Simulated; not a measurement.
Ta$_{2}$C in space group P-3m1 (No. 164; Ta on 2d, C on 1a), DFT-r²SCAN with PAW potentials, all energies at zero smearing, with the estimated change up to a 700 eV cutoff added, with one set of potentials and settings (totals compare only within such a set). Cell of 3 atoms (2 Ta, 1 C): -20142.411 eV.

```
element                reference phase  E (eV/atom)
-------  -----------------------------  -----------
Ta          Im-3m, 1 atoms in the cell   -9944.3222
C        P6_3/mmc, 4 atoms in the cell    -251.6711
```

Formation energy per atom, worked out: (-20142.411 − 2×(-9944.3222) − 1×(-251.6711))/3 = -0.699 eV/atom (-67 kJ per mol of atoms), at 0 K, without zero-point energy or fitted corrections.

Measured, for comparison: ΔH_f (eV/atom) -0.72 [room temperature; 298 K; as given in Amanda Wang, Ryan Kingsbury, Matthew McDermott et al., Scientific Reports (2021), doi:10.1038/s41598-021-94550-5] against -0.70. The calculation is for a static lattice.

The workflow started from an entry of the Crystallography Open Database (COD, 293 K). Its standing as an ambient phase is unchecked. The cell was relaxed with r²SCAN under the symmetry of its start; whether a distortion lowers the energy is not shown. The run is not spin-polarised. The references are the lowest solids computed at this level, not always the standard phases. Spin–orbit coupling is left out wherever it is not named.

Potentials: the later of the program's two PAW sets.
